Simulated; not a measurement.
# AlNH (quartet): one geometry, many settings

Aim: run AlNH (quartet) at one geometry under a spread of methods and options, and see what each costs and gives.

The runs use an electronic-structure code, Gaussian basis; the settings change from run to run.

32 further runs of the same task are left out: 8 for a known fault of the program, 7 that didn't finish, 17 set aside as unsound or not needed.

### 1 The geometry

The geometry is a PBE0/def2-TZVP stationary point (not a proven minimum).

3 atoms, charge 0, spin multiplicity 4.

Atoms are counted from 1 here; the program's logs count them from 0.

Bond lengths: Al1–N2 1.919 Å, Al1–H3 1.612 Å. Angles: N2–Al1–H3 112.5°.

### 2 CCSDT(Q) on ROHF/STO-3G

in.yaml reads:

```yaml
crystal:
  periodic: [false, false, false]
  atoms:
    - {symbol: Al, position_ang: [0.000000, -0.104664, 0.617425]}
    - {symbol: N, position_ang: [0.000000, 0.107524, -1.289743]}
    - {symbol: H, position_ang: [0.000000, 1.307572, 1.394905]}
basis:
  gaussian: {orbitals: STO-3G}
magnetization: {spin_polarized: false, initial_magnetization: 3}
correlation: {method: ccsdt_q, electrons: outside_noble_gas}
```

Run with:

```bash
$ dft run in.yaml --threads 1 --pin off --events-out ev --progress --plain --max-ram 2393MiB
```

The log of the run (excerpt; [...] marks lines left out):

```text
Functional definition: HF
  name "HF"
  cite "Fock, Z. Phys. 61, 126 (1930) doi:10.1007/BF01340294"
  parent pbe
[...]
243 factors; integrals over basis functions are off by at most 2.6e-8 eV
[...]
mean field -7979.25629770 eV, -293.2322604065 hartree, gradient 1.1e-6 eV, S^2 3.750000; 2 other end points of the search recorded, 0 dependent functions left out
determinant -7979.25629770 eV, -293.2322604065 hartree, with singles and doubles -7980.67824394 eV, -293.2845159667 hartree
determinant -7976.87622631 eV, -293.1447943961 hartree, with singles and doubles -7978.29513990 eV, -293.1969385085 hartree
determinant -7976.59219104 eV, -293.1343562925 hartree, with singles and doubles -7977.87644146 eV, -293.1815516249 hartree
6 core orbitals not correlated: weight in the atoms' cores, before any rotation towards them, 1.000 or more for the frozen orbitals, at most 0.000 for the correlated occupied ones
reference -7979.25629770 eV, -293.2322604065 hartree; 6, 3 occupied and 3, 6 virtual orbitals, 243 factors
second order -0.82299261 eV of doubles, -0.08162897 eV of singles
cycle   1  -1.18870467 eV  change   -2.8e-1 eV  update   6.4e-2
[...]
cycle  18  -1.46494170 eV  change   -6.3e-7 eV  update   8.2e-7
perturbative correction 0.00016222 eV, 0.0000059615 hartree
Total energy: -7980.72107719 eV, -293.2860900596 hartree
```

Run time: 1.5 s. Hardware: 1 thread of Arm Neoverse V1, shared host.

From the report: correlation -1.4648 eV; T1 0.032; largest double amplitude 0.07.

### 3 MP2 on UHF/def2-mTZVP

in.yaml reads:

```yaml
crystal:
  periodic: [false, false, false]
  atoms:
    - {symbol: Al, position_ang: [0.000000, -0.104664, 0.617425]}
    - {symbol: N, position_ang: [0.000000, 0.107524, -1.289743]}
    - {symbol: H, position_ang: [0.000000, 1.307572, 1.394905]}
basis:
  gaussian: {orbitals: def2-mTZVP, point_charges: [{charge: -1.00, position_ang: [3.522, -0.244, -0.786]}]}
magnetization: {spin_polarized: true, initial_magnetization: 3}
correlation: {method: mp2, electrons: all}
output: {forces: true}
```

Same command.

The log of the run (excerpt; [...] marks lines left out):

```text
Functional definition: HF
  name "HF"
  cite "Fock, Z. Phys. 61, 126 (1930) doi:10.1007/BF01340294"
  parent pbe
[...]
382 factors; integrals over basis functions are off by at most 1.2e-3 eV
[...]
mean field -8078.68446405 eV, -296.8861781248 hartree, gradient 4.0e-6 eV, S^2 3.774269; 6 other end points of the search recorded, 0 dependent functions left out
reference -8078.68446405 eV, -296.8861781248 hartree; 12, 9 occupied and 32, 35 virtual orbitals, 382 factors
second order -6.19258684 eV of doubles, -0.00000000 eV of singles
[...]
Total energy: -8084.87705089 eV, -297.1137514937 hartree
Atom 0 at     0.000000    -0.104664     0.617425 Å, force     0.667417     0.118467    -0.439742 eV/Å
Atom 1 at     0.000000     0.107524    -1.289743 Å, force    -0.309248    -0.049044     0.075383 eV/Å
Atom 2 at     0.000000     1.307572     1.394905 Å, force    -0.052289    -0.041927     0.086558 eV/Å
Dipole moment:     0.269191    -0.261760     0.311413 e Å
```

Wall time 0.63 s (1 thread of Arm Neoverse V1, shared host).

From the report: ⟨S²⟩ of the determinant 3.774 (pure quartet: 3.75).

### 4 MRCISD+Q(relaxed)(7,6)/cc-pVDZ

in.yaml reads:

```yaml
crystal:
  periodic: [false, false, false]
  atoms:
    - {symbol: Al, position_ang: [0.000000, -0.104664, 0.617425]}
    - {symbol: N, position_ang: [0.000000, 0.107524, -1.289743]}
    - {symbol: H, position_ang: [0.000000, 1.307572, 1.394905]}
basis:
  gaussian: {orbitals: cc-pVDZ}
magnetization: {spin_polarized: false, initial_magnetization: 3}
hamiltonian: {pseudopotentials: {relativity: scalar}}
correlation: {method: fic_mrcisd_q_relaxed, electrons: valence, active_space: {window: {electrons: 7, orbitals: 6}, states: [{multiplicity: 4, weights: [1, 1, 1, 0.5]}, {multiplicity: 6, weights: [1]}]}}
```

The command is unchanged.

The log of the run:

```text
Functional definition: HF
  name "HF"
  cite "Fock, Z. Phys. 61, 126 (1930) doi:10.1007/BF01340294"
  parent pbe
  exchange = exact_x
  correlation = 0
672 factors; integrals over basis functions are off by at most 2.0e-7 eV
mean field evaluation 1: about -8088.1158 eV, gradient 9.2e0 eV
mean field evaluation 2: about -8088.1184 eV, gradient 9.2e0 eV
mean field evaluation 4: about -8089.0694 eV, gradient 1.8e0 eV
mean field evaluation 8: about -8089.1120 eV, gradient 2.2e-1 eV
mean field evaluation 16: about -8087.7776 eV, gradient 4.0e0 eV
mean field evaluation 32: about -8087.8962 eV, gradient 2.9e-6 eV
mean field evaluation 64: about -8087.8962 eV, gradient 5.6e-5 eV
mean field -8089.11718222 eV, -297.2695734460 hartree, gradient 2.3e-6 eV, S^2 3.750000; 10 other end points of the search recorded, 0 dependent functions left out
reference -8089.11718222 eV, -297.2695734460 hartree; 12, 9 occupied and 25, 28 virtual orbitals, 672 factors
state -8088.98424252 eV, -297.2646880020 hartree
state -8088.08640178 eV, -297.2316929634 hartree
state -8087.39535839 eV, -297.2062975873 hartree
state -8086.33706689 eV, -297.1674060919 hartree
contracted CI cycle   1: correlation 0.00000000 eV, 0.0000000000 hartree, residual 1.87e1 eV
contracted CI cycle   2: correlation -4.50647746 eV, -0.1656099921 hartree, residual 3.13e0 eV
contracted CI cycle   3: correlation -4.68396219 eV, -0.1721324355 hartree, residual 9.15e-1 eV
contracted CI cycle   4: correlation -4.69725551 eV, -0.1726209559 hartree, residual 4.19e-1 eV
contracted CI cycle   5: correlation -4.70053598 eV, -0.1727415111 hartree, residual 1.37e-1 eV
contracted CI cycle   6: correlation -4.70090627 eV, -0.1727551190 hartree, residual 5.29e-2 eV
contracted CI cycle   7: correlation -4.70096402 eV, -0.1727572415 hartree, residual 2.06e-2 eV
contracted CI cycle   8: correlation -4.70097187 eV, -0.1727575296 hartree, residual 7.73e-3 eV
contracted CI cycle   9: correlation -4.70097311 eV, -0.1727575754 hartree, residual 3.23e-3 eV
contracted CI cycle  10: correlation -4.70097329 eV, -0.1727575822 hartree, residual 1.43e-3 eV
state -8088.98424252 eV, -297.2646880020 hartree; corrected -8094.09319805 eV, -297.4524386549 hartree
contracted CI cycle   1: correlation 0.00000000 eV, 0.0000000000 hartree, residual 1.83e1 eV
contracted CI cycle   2: correlation -4.39447649 eV, -0.1614940324 hartree, residual 3.05e0 eV
contracted CI cycle   3: correlation -4.56733509 eV, -0.1678464685 hartree, residual 1.10e0 eV
contracted CI cycle   4: correlation -4.58595277 eV, -0.1685306557 hartree, residual 5.01e-1 eV
contracted CI cycle   5: correlation -4.59099039 eV, -0.1687157849 hartree, residual 1.63e-1 eV
contracted CI cycle   6: correlation -4.59160684 eV, -0.1687384389 hartree, residual 8.53e-2 eV
contracted CI cycle   7: correlation -4.59175938 eV, -0.1687440447 hartree, residual 4.21e-2 eV
contracted CI cycle   8: correlation -4.59179634 eV, -0.1687454029 hartree, residual 1.71e-2 eV
contracted CI cycle   9: correlation -4.59180294 eV, -0.1687456455 hartree, residual 8.47e-3 eV
contracted CI cycle  10: correlation -4.59180445 eV, -0.1687457012 hartree, residual 3.76e-3 eV
contracted CI cycle  11: correlation -4.59180477 eV, -0.1687457129 hartree, residual 1.55e-3 eV
contracted CI cycle  12: correlation -4.59180482 eV, -0.1687457148 hartree, residual 7.02e-4 eV
state -8088.08640178 eV, -297.2316929634 hartree; corrected -8093.06502248 eV, -297.4146538995 hartree
contracted CI cycle   1: correlation 0.00000000 eV, 0.0000000000 hartree, residual 1.88e1 eV
contracted CI cycle   2: correlation -4.60045120 eV, -0.1690634634 hartree, residual 3.25e0 eV
contracted CI cycle   3: correlation -4.80230483 eV, -0.1764814475 hartree, residual 1.11e0 eV
contracted CI cycle   4: correlation -4.82218429 eV, -0.1772120041 hartree, residual 5.27e-1 eV
contracted CI cycle   5: correlation -4.82835044 eV, -0.1774386058 hartree, residual 1.94e-1 eV
contracted CI cycle   6: correlation -4.82928308 eV, -0.1774728798 hartree, residual 9.07e-2 eV
contracted CI cycle   7: correlation -4.82946075 eV, -0.1774794092 hartree, residual 4.22e-2 eV
contracted CI cycle   8: correlation -4.82949515 eV, -0.1774806730 hartree, residual 1.93e-2 eV
contracted CI cycle   9: correlation -4.82950529 eV, -0.1774810459 hartree, residual 1.05e-2 eV
contracted CI cycle  10: correlation -4.82950811 eV, -0.1774811496 hartree, residual 6.41e-3 eV
contracted CI cycle  11: correlation -4.82950964 eV, -0.1774812056 hartree, residual 5.60e-3 eV
contracted CI cycle  12: correlation -4.82951062 eV, -0.1774812417 hartree, residual 4.13e-3 eV
contracted CI cycle  13: correlation -4.82951108 eV, -0.1774812587 hartree, residual 2.60e-3 eV
contracted CI cycle  14: correlation -4.82951126 eV, -0.1774812651 hartree, residual 1.26e-3 eV
state -8087.39535839 eV, -297.2062975873 hartree; corrected -8092.69618699 eV, -297.4010994455 hartree
contracted CI cycle   1: correlation -0.00000000 eV, -0.0000000000 hartree, residual 1.85e1 eV
contracted CI cycle   2: correlation -4.71351564 eV, -0.1732185049 hartree, residual 3.21e0 eV
contracted CI cycle   3: correlation -4.91176630 eV, -0.1805040824 hartree, residual 1.00e0 eV
contracted CI cycle   4: correlation -4.92905159 eV, -0.1811393047 hartree, residual 4.80e-1 eV
contracted CI cycle   5: correlation -4.93402505 eV, -0.1813220763 hartree, residual 1.87e-1 eV
contracted CI cycle   6: correlation -4.93497237 eV, -0.1813568895 hartree, residual 1.05e-1 eV
contracted CI cycle   7: correlation -4.93523429 eV, -0.1813665150 hartree, residual 6.07e-2 eV
contracted CI cycle   8: correlation -4.93532265 eV, -0.1813697619 hartree, residual 3.62e-2 eV
contracted CI cycle   9: correlation -4.93535529 eV, -0.1813709614 hartree, residual 2.09e-2 eV
contracted CI cycle  10: correlation -4.93536813 eV, -0.1813714333 hartree, residual 1.41e-2 eV
contracted CI cycle  11: correlation -4.93537444 eV, -0.1813716653 hartree, residual 1.20e-2 eV
contracted CI cycle  12: correlation -4.93537824 eV, -0.1813718051 hartree, residual 7.48e-3 eV
contracted CI cycle  13: correlation -4.93537980 eV, -0.1813718622 hartree, residual 3.72e-3 eV
contracted CI cycle  14: correlation -4.93538014 eV, -0.1813718748 hartree, residual 1.73e-3 eV
contracted CI cycle  15: correlation -4.93538021 eV, -0.1813718774 hartree, residual 9.24e-4 eV
state -8086.33706689 eV, -297.1674060919 hartree; corrected -8091.78701264 eV, -297.3676879042 hartree
state -8085.30719494 eV, -297.1295589960 hartree
contracted CI cycle   1: correlation 0.00000000 eV, 0.0000000000 hartree, residual 1.74e1 eV
contracted CI cycle   2: correlation -4.38559658 eV, -0.1611677015 hartree, residual 3.04e0 eV
contracted CI cycle   3: correlation -4.56284012 eV, -0.1676812816 hartree, residual 9.37e-1 eV
contracted CI cycle   4: correlation -4.58025290 eV, -0.1683211894 hartree, residual 3.07e-1 eV
contracted CI cycle   5: correlation -4.58254753 eV, -0.1684055155 hartree, residual 1.30e-1 eV
contracted CI cycle   6: correlation -4.58290542 eV, -0.1684186679 hartree, residual 4.35e-2 eV
contracted CI cycle   7: correlation -4.58294976 eV, -0.1684202972 hartree, residual 1.67e-2 eV
contracted CI cycle   8: correlation -4.58295630 eV, -0.1684205377 hartree, residual 7.11e-3 eV
contracted CI cycle   9: correlation -4.58295744 eV, -0.1684205793 hartree, residual 2.69e-3 eV
contracted CI cycle  10: correlation -4.58295758 eV, -0.1684205847 hartree, residual 8.98e-4 eV
contracted CI cycle  11: correlation -4.58295760 eV, -0.1684205854 hartree, residual 2.93e-4 eV
state -8085.30719494 eV, -297.1295589960 hartree; corrected -8090.33879866 eV, -297.3144670220 hartree
Total energy: -8092.46371389 eV, -297.3925562164 hartree
Relativity: scalar
```

Run time: 3.5 s. Hardware: 1 thread of Arm Neoverse V1, shared host.

From the report: 46 determinants; active occupations (of the averaged states) 1.99, 1.33, 1.22, 1.20, 0.89, 0.36.

[end of part 1 of 2]
